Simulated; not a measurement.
System: rock-salt SrS. Method: LDA (plane waves, PAW).

Run with plane-wave cutoff 520 eV, 10×10×10 k mesh, Fermi–Dirac smearing 0.01 eV, scalar-relativistic PAW data made under PBE.

Energies at three volumes about the minimum:

```tsv
V (Å³/atom)	E − E_lowest (meV/atom)
25.211	1.94
25.725	0.00
26.240	1.81
```

Problem. Fit a parabola by hand: where is the minimum, what lattice constant follows, and what is the bulk modulus?

Solution. Slopes: (0.00 − 1.94)/(25.725 − 25.211) = -3.774 and (1.81 − 0.00)/(26.240 − 25.725) = 3.515 meV/Å³. Curvature E″ = 2 × (3.515 − (-3.774))/(26.240 − 25.211) = 14.167 meV/Å⁶. From the middle of the first interval, the slope vanishes at V0 = 25.4680 − (-3.774)/14.167 = 25.734 Å³/atom. B = V0 E″ = 25.734 × 14.167 meV/Å³ × 0.1602 GPa per meV/Å³ = 58.4 GPa. With 8 atoms in the cube, a = (8 × 25.734)^(1/3) = 5.905 Å. The full Birch–Murnaghan fit to all volumes gives V0 = 25.725 Å³/atom and B0 = 58.4 GPa.

Measured, for comparison: lattice constant a 6.024 Å (temperature not stated, not corrected to a static lattice; as tabulated in Roshan et al. (2021), arXiv:2110.13857).

The program is an electronic-structure code.
